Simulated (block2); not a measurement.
# DMRG/ANO-RCC-MB run of SiH3F (SiFH3)

Aim: the energy change on altering one bond length of SiH3F (SiFH3) at DMRG/ANO-RCC-MB, from 2 runs. 

Program for the calculation: block2 0.5.4.

2 further runs of the same task are left out: 2 set aside as unsound or not needed.

## 1. The structure to begin with

SiH3F: 5 atoms, total charge 0, spin state singlet. As SMILES, `[H][Si]([H])([H])F`. The coordinates come from a GFN2-xTB relaxation.

Bond lengths: Si1–F2 1.606 Å, Si1–H3 1.454 Å, Si1–H4 1.454 Å, Si1–H5 1.454 Å. Angles: F2–Si1–H3 105.1°, F2–Si1–H4 105.2°, F2–Si1–H5 105.1°, H3–Si1–H4 113.4°, H3–Si1–H5 113.5°, H4–Si1–H5 113.4°.

## 2. A single-point energy at DMRG/ANO-RCC-MB

prepare.py

```python
from pyscf import ao2mo, cc, dft, gto, mcscf, mp, scf
from pyscf.tools import fcidump

mol = gto.M(atom="""
Si    -0.00132281     0.00228657    -0.17685947
F      0.02052243    -0.03616936     2.85722811
H      2.64612680     0.02084368    -0.91126373
H     -1.34034495     2.30342497    -0.85676403
H     -1.32498147    -2.29038586    -0.91234088
""", basis="ano-rcc-mb", unit="bohr", spin=0, verbose=4)
print("basis functions                = %d" % (mol.nao))
mf = scf.RHF(mol)
mf.conv_tol = 1e-10
mf.max_cycle = 200
mf.kernel()
if not mf.converged:
    mf = mf.newton().run(mf.mo_coeff, mf.mo_occ)
print(f"SCF energy                     = {mf.e_tot:.10f}")
# MP2, CCSD and CCSD(T) with the same frozen core
ref = mf
pt = mp.MP2(ref, frozen=6).run()
mycc = cc.CCSD(ref, frozen=6)
mycc.max_cycle = 150
mycc.kernel()
print(f"MP2 total energy               = {pt.e_tot:.10f}")
if mycc.converged:
    print("CCSD total energy              = %.10f" % (mycc.e_tot))
    print("E(CCSD(T))                     = %.10f" % (mycc.e_tot + mycc.ccsd_t()))
    print("T1 diagnostic                  = %.4f" % (mycc.get_t1_diagnostic()))
# a few density functionals on the same geometry and basis
ks = dft.RKS(mol, xc="m062x").set(conv_tol=1e-9, verbose=3).run()
if ks.converged:
    print(f"E(M06-2X)                      = {ks.e_tot:.8f}")
ks = dft.RKS(mol, xc="hse06").set(conv_tol=1e-9, verbose=3).run()
if ks.converged:
    print("E(HSE06)                       = %.8f" % (ks.e_tot))
ks = dft.RKS(mol, xc="wb97x").set(conv_tol=1e-9, verbose=3).run()
if ks.converged:
    print(f"E(wB97X)                       = {ks.e_tot:.8f}")
# natural orbitals of MP2 give a compact matrix product state
occ_no, mo = mcscf.addons.make_natural_orbitals(mp.MP2(mf, frozen=6).run())
mf.mo_coeff = mo
# write the integrals of the correlated orbitals
cas = mcscf.CASCI(mf, 11, 14)
h1, ecore = cas.get_h1eff()
fcidump.from_integrals("FCIDUMP", h1, cas.get_h2eff(), 11, 14, nuc=ecore, ms=0)
# FCI check
ci = mcscf.CASCI(mf, 11, (7, 7))
ci.fix_spin_(ss=0)
ci.fcisolver.conv_tol = 1e-10
ci.fcisolver.max_cycle = 200
ci.kernel()
print(f"E(FCI)                         = {ci.e_tot:.10f}")
```

dmrg.conf

```
sym c1
orbitals FCIDUMP
nelec 14
spin 0
irrep 1
occ 2 2 2 2 2 2 2 0 0 0 0
cbias 0.2
schedule
0 75 1E-08 1E-04
3 100 1E-08 1E-05
6 100 1E-09 0.0
end
maxiter 12
sweep_tol 1E-06
fiedler
mem 1g
num_thrds 1
prefix ./tmp
outputlevel 1
onepdm
```

On the command line:

```console
python prepare.py && block2main dmrg.conf
```

Output:

```text
$ python prepare.py

[INPUT] verbose = 4
[INPUT] num. atoms = 5
[INPUT] num. electrons = 26
[INPUT] charge = 0
[INPUT] spin (= nelec alpha-beta = 2S) = 0
[INPUT] symmetry False subgroup None
[INPUT] Mole.unit = bohr
[INPUT] Symbol           X                Y                Z      unit          X                Y                Z       unit  Magmom
[INPUT]  1 Si    -0.000700000906   0.001210000735  -0.093590001059 AA   -0.001322810000   0.002286570000  -0.176859470000 Bohr   0.0
[INPUT]  2 F      0.010860002269  -0.019140001046   1.511980002212 AA    0.020522430000  -0.036169360000   2.857228110000 Bohr   0.0
[INPUT]  3 H      1.400269999765   0.011030000448  -0.482219999054 AA    2.646126800000   0.020843680000  -0.911263730000 Bohr   0.0
[INPUT]  4 H     -0.709280002312   1.218920001188  -0.453379999812 AA   -1.340344950000   2.303424970000  -0.856764030000 Bohr   0.0
[INPUT]  5 H     -0.701149998815  -1.212020001325  -0.482790002287 AA   -1.324981470000  -2.290385860000  -0.912340880000 Bohr   0.0

nuclear repulsion = 63.3395689485579
number of shells = 7
number of NR pGTOs = 118
number of NR cGTOs = 17
basis = ano-rcc-mb
ecp = {}
CPU time:         0.52
basis functions                = 17

******** <class 'pyscf.scf.hf.RHF'> ********
method = RHF
initial guess = minao
damping factor = 0
level_shift factor = 0
DIIS = <class 'pyscf.scf.diis.CDIIS'>
diis_start_cycle = 1
diis_space = 8
diis_damp = 0
SCF conv_tol = 1e-10
SCF conv_tol_grad = None
SCF max_cycles = 200
direct_scf = True
direct_scf_tol = 1e-13
chkfile to save SCF result = tmpctfejo8k
max_memory 1800 MB (current use 122 MB)
Set gradient conv threshold to 1e-05
Initial guess from minao.
init E= -389.845786910658
  HOMO = -0.388561631688384  LUMO = 0.15555829602258  gap/eV = 14.80626
cycle= 1 E= -389.832224922447  delta_E= 0.0136  |g|= 0.231  |ddm|= 2.35
  HOMO = -0.473371391955009  LUMO = 0.205978015642822  gap/eV = 18.48604
cycle= 2 E= -389.861709866062  delta_E= -0.0295  |g|= 0.0442  |ddm|= 0.58
  HOMO = -0.515793601446732  LUMO = 0.204733928596122  gap/eV = 19.60655
cycle= 3 E= -389.862775482807  delta_E= -0.00107  |g|= 0.0145  |ddm|= 0.0969
  HOMO = -0.516686962503234  LUMO = 0.206827214524089  gap/eV = 19.68782
cycle= 4 E= -389.862963773746  delta_E= -0.000188  |g|= 0.00199  |ddm|= 0.0534
  HOMO = -0.516959603252517  LUMO = 0.206556364322424  gap/eV = 19.68787
cycle= 5 E= -389.862966933892  delta_E= -3.16e-06  |g|= 0.000172  |ddm|= 0.00739
  HOMO = -0.516952375709517  LUMO = 0.206640458695085  gap/eV = 19.68996
cycle= 6 E= -389.862966950317  delta_E= -1.64e-08  |g|= 1.23e-05  |ddm|= 0.000431
  HOMO = -0.516950423572216  LUMO = 0.206639814234802  gap/eV = 19.68989
cycle= 7 E= -389.862966950387  delta_E= -6.97e-11  |g|= 8.99e-07  |ddm|= 2.55e-05
  HOMO = -0.516950420450545  LUMO = 0.206640148133472  gap/eV = 19.68990
Extra cycle  E= -389.862966950387  delta_E= -5.68e-14  |g|= 2.21e-07  |ddm|= 2.18e-06
converged SCF energy = -389.862966950387
SCF energy                     = -389.8629669504

******** <class 'pyscf.mp.mp2.RMP2'> ********
nocc = 7, nmo = 11
frozen orbitals 6
max_memory 1800 MB (current use 129 MB)
E(RMP2) = -389.909772716384  E_corr = -0.0468057659976173
E(SCS-RMP2) = -389.915681339662  E_corr = -0.0527143892753842
E_corr(same-spin) = -0.0039836883712575
E_corr(oppo-spin) = -0.0428220776263598

******** <class 'pyscf.cc.ccsd.CCSD'> ********
CC2 = 0
CCSD nocc = 7, nmo = 11
frozen orbitals 6
max_cycle = 150
direct = 0
conv_tol = 1e-07
conv_tol_normt = 1e-05
diis_space = 6
diis_start_cycle = 0
diis_start_energy_diff = 1e+09
max_memory 1800 MB (current use 129 MB)
Init t2, MP2 energy = -389.909772711976  E_corr(MP2) -0.046805761589312
Init E_corr(CCSD) = -0.0468057615893288
cycle = 1  E_corr(CCSD) = -0.0573377995496347  dE = -0.010532038  norm(t1,t2) = 0.042355
cycle = 2  E_corr(CCSD) = -0.0619629931221988  dE = -0.00462519357  norm(t1,t2) = 0.0149368
cycle = 3  E_corr(CCSD) = -0.0637645805382061  dE = -0.00180158742  norm(t1,t2) = 0.0057426
cycle = 4  E_corr(CCSD) = -0.0641639666315915  dE = -0.000399386093  norm(t1,t2) = 0.00151968
cycle = 5  E_corr(CCSD) = -0.0641430422971575  dE = 2.09243344e-05  norm(t1,t2) = 0.000327222
cycle = 6  E_corr(CCSD) = -0.0641442902212608  dE = -1.2479241e-06  norm(t1,t2) = 8.05795e-05
cycle = 7  E_corr(CCSD) = -0.0641457355250445  dE = -1.44530378e-06  norm(t1,t2) = 2.02111e-05
cycle = 8  E_corr(CCSD) = -0.0641456889025874  dE = 4.66224571e-08  norm(t1,t2) = 3.98411e-06
CCSD converged
E(CCSD) = -389.9271126392894  E_corr = -0.0641456889025874
MP2 total energy               = -389.9097727164
CCSD total energy              = -389.9271126393
CCSD(T) correction = -0.00174706886667672
E(CCSD(T))                     = -389.9288597082
T1 diagnostic                  = 0.0085
radial grids:
    Treutler-Ahlrichs [JCP 102, 346 (1995); DOI:10.1063/1.469408] (M4) radial grids

becke partition: Becke, JCP 88, 2547 (1988); DOI:10.1063/1.454033
pruning grids: <function nwchem_prune at 0xe5ec31e40180>
grids dens level: 3
symmetrized grids: False
atomic radii adjust function: <function treutler_atomic_radii_adjust at 0xe5ec31e40680>
tot grids = 62872
converged SCF energy = -390.851466158648
E(M06-2X)                      = -390.85146616
radial grids:
    Treutler-Ahlrichs [JCP 102, 346 (1995); DOI:10.1063/1.469408] (M4) radial grids

becke partition: Becke, JCP 88, 2547 (1988); DOI:10.1063/1.454033
pruning grids: <function nwchem_prune at 0xe5ec31e40180>
grids dens level: 3
symmetrized grids: False
atomic radii adjust function: <function treutler_atomic_radii_adjust at 0xe5ec31e40680>
tot grids = 62872
converged SCF energy = -390.712622362757
E(HSE06)                       = -390.71262236
radial grids:
    Treutler-Ahlrichs [JCP 102, 346 (1995); DOI:10.1063/1.469408] (M4) radial grids

becke partition: Becke, JCP 88, 2547 (1988); DOI:10.1063/1.454033
pruning grids: <function nwchem_prune at 0xe5ec31e40180>
grids dens level: 3
symmetrized grids: False
atomic radii adjust function: <function treutler_atomic_radii_adjust at 0xe5ec31e40680>
tot grids = 62872
converged SCF energy = -390.880554094444
E(wB97X)                       = -390.88055409

******** <class 'pyscf.mp.mp2.RMP2'> ********
nocc = 7, nmo = 11
frozen orbitals 6
max_memory 1800 MB (current use 140 MB)
E(RMP2) = -389.909772716384  E_corr = -0.0468057659976173
E(SCS-RMP2) = -389.915681339662  E_corr = -0.0527143892753842
E_corr(same-spin) = -0.0039836883712575
E_corr(oppo-spin) = -0.0428220776263598

******** <class 'pyscf.mcscf.casci.CASCI'> ********
CAS (7e+7e, 11o), ncore = 6, nvir = 0
natorb = False
canonicalization = True
sorting_mo_energy = False
max_memory 1800 MB (current use 140 MB)
******** <class 'pyscf.fci.addons.SpinPenaltyFCISolver'> ********
max. cycles = 200
conv_tol = 1e-10
davidson only = True
linear dependence = 1e-12
level shift = 0.001
max iter space = 12
max_memory 1800 MB
nroots = 1
pspace_size = 400
spin = None
Density matrix diagonal elements [1.99964286 1.99537456 1.99536912 1.98812654 1.97138619 1.97137543
 1.97492849 0.03116103 0.02484107 0.02482705 0.02296764]
CASCI converged
CASCI E = -389.929181783146  E(CI) = -48.2386741010792  S^2 = 0.0000000
E(FCI)                         = -389.9291817831

$ block2main dmrg.conf

********************************** INPUT START **********************************
sym                                                             c1
orbitals                                                   FCIDUMP
nelec                                                           14
spin                                                             0
irrep                                                            1
occ                                          2 2 2 2 2 2 2 0 0 0 0
cbias                                                          0.2
maxiter                                                         12
sweep_tol                                                    1E-06
fiedler
mem                                                             1g
num_thrds                                                        1
prefix                                                       ./tmp
outputlevel                                                      1
onepdm
schedule                  Sweep   0-   2 : Mmps =    75 Noise =    0.0001 DavTol =     1e-08
                          Sweep   3-   5 : Mmps =   100 Noise =     1e-05 DavTol =     1e-08
                          Sweep   6-  11 : Mmps =   100 Noise =         0 DavTol =     1e-09
********************************** INPUT END   **********************************

SPIN ADAPTED - REAL DOMAIN - DOUBLE PREC
qc mpo type =  QCTypes.Conventional
 UseMainStack = 0 MinDiskUsage = 1 MinMemUsage = 0 IBuf = 0 OBuf = 0
 FPCompression: prec = 1.00e-16 chunk = 1024
 IMain = 0 B / 66.8 MB DMain = 0 B / 343 MB ISeco = 0 B / 28.6 MB DSeco = 0 B / 515 MB
 OpenMP = 1 TBB = 0 BLIS = 0 MKL = NONE  SeqType = Tasked AlignType = None MKLIntLen = 4
 THREADING = 2 layers : Global | Operator BatchedGEMM
 NUMBER : Global = 1 Operator = 1 Quanta = 0 MKL = 1
 COMPLEX = 1 SINGLE-PREC = 1 KSYMM = 0
using fiedler reorder =  [ 8  9 10  5  4  7  3  6  0  2  1]
read integral finished 0.005150490032974631
integral sym error =            0
MinMPOMemUsage =  False
MPS =  CCRRRRRRRRR 0 2 < N=14 S=0 PG=0 >
GS INIT MPS BOND DIMS =       1     3    10    35    80    83    83    80    35    10     3     1
pre-mpo memory usage =  155 MB
build mpo start ...
build mpo finished ... Tread = 0.000 Twrite = 0.000 T = 0.006
simpl mpo start ...
simpl mpo finished ... Tread = 0.000 Twrite = 0.000 T = 0.018
GS MPO BOND DIMS =      16    23    34    49    68    68    49    34    23    16     1
build 1pdm mpo 0.0493921660236083
build identity mpo 0.05025222402764484
memory usage =  164 MB
para mpo finished 0.05079077702248469
env init finished 0.1255527320317924

Sweep =    0 | Direction =  forward | Bond dimension =   75 | Noise =  1.00e-04 | Dav threshold =  1.00e-08
Time elapsed =      0.432 | E =    -389.9279964634 | DW = 1.14107e-06

Sweep =    1 | Direction = backward | Bond dimension =   75 | Noise =  1.00e-04 | Dav threshold =  1.00e-08
Time elapsed =      0.827 | E =    -389.9290919549 | DE = -1.10e-03 | DW = 2.03979e-05

Sweep =    2 | Direction =  forward | Bond dimension =   75 | Noise =  1.00e-04 | Dav threshold =  1.00e-08
Time elapsed =      1.173 | E =    -389.9290944091 | DE = -2.45e-06 | DW = 1.77726e-05

Sweep =    3 | Direction = backward | Bond dimension =  100 | Noise =  1.00e-05 | Dav threshold =  1.00e-08
Time elapsed =      1.609 | E =    -389.9291501787 | DE = -5.58e-05 | DW = 2.43882e-06

Sweep =    4 | Direction =  forward | Bond dimension =  100 | Noise =  1.00e-05 | Dav threshold =  1.00e-08
Time elapsed =      2.125 | E =    -389.9291664158 | DE = -1.62e-05 | DW = 5.97091e-06

Sweep =    5 | Direction = backward | Bond dimension =  100 | Noise =  1.00e-05 | Dav threshold =  1.00e-08
Time elapsed =      2.654 | E =    -389.9291681408 | DE = -1.72e-06 | DW = 5.24710e-06

Sweep =    6 | Direction =  forward | Bond dimension =  100 | Noise =  0.00e+00 | Dav threshold =  1.00e-09
Time elapsed =      3.212 | E =    -389.9291693085 | DE = -1.17e-06 | DW = 5.04289e-06

Sweep =    7 | Direction = backward | Bond dimension =  100 | Noise =  0.00e+00 | Dav threshold =  1.00e-09
Time elapsed =      3.730 | E =    -389.9291693346 | DE = -2.61e-08 | DW = 5.04117e-06

Final canonical form =  CRRRRRRRRRR 0
DMRG Energy = -389.929169334597589
npdm string = ['(C+D)0']

Build NPDM MPO | Nsites =    11 | Nmaxops =  2 | SymbolFree = T | Cutoff = 0.00e+00
 Site =     0 /    11 .. L =        4 R =        1 M =            0 Tmid = 0.000 T = 0.000
 Site =     1 /    11 .. L =        4 R =       21 M =           21 Tmid = 0.000 T = 0.000
 Site =     2 /    11 .. L =        4 R =       19 M =           19 Tmid = 0.000 T = 0.000
 Site =     3 /    11 .. L =        4 R =       17 M =           17 Tmid = 0.000 T = 0.000
 Site =     4 /    11 .. L =        4 R =       15 M =           15 Tmid = 0.000 T = 0.000
 Site =     5 /    11 .. L =        4 R =       13 M =           13 Tmid = 0.000 T = 0.000
 Site =     6 /    11 .. L =        4 R =       11 M =           11 Tmid = 0.000 T = 0.000
 Site =     7 /    11 .. L =        4 R =        9 M =            9 Tmid = 0.000 T = 0.000
 Site =     8 /    11 .. L =        4 R =        7 M =            7 Tmid = 0.000 T = 0.000
 Site =     9 /    11 .. L =        4 R =        5 M =            5 Tmid = 0.000 T = 0.000
 Site =    10 /    11 .. L =        1 R =        4 M =            4 Tmid = 0.000 T = 0.000
Ttotal =      0.000

Expectation | Direction =  forward | BRA bond dimension =  100 | KET bond dimension =  100
Time elapsed =      0.046
NPDM Sorting | Nsites =    11 | Nmaxops =  2 | DotSite = 2 | SymbolFree = T | Compressed = T | LowMem = F | Mem = 968 B
Ttotal =      0.000

DMRG OCC =   2.000 1.995 1.995 1.988 1.971 1.971 1.975 0.031 0.025 0.025 0.023
```

Wall time 17 s (1 thread of Arm Neoverse V2, shared host); peak memory 0.19 GiB.

(Continued in part 2 of 2.)
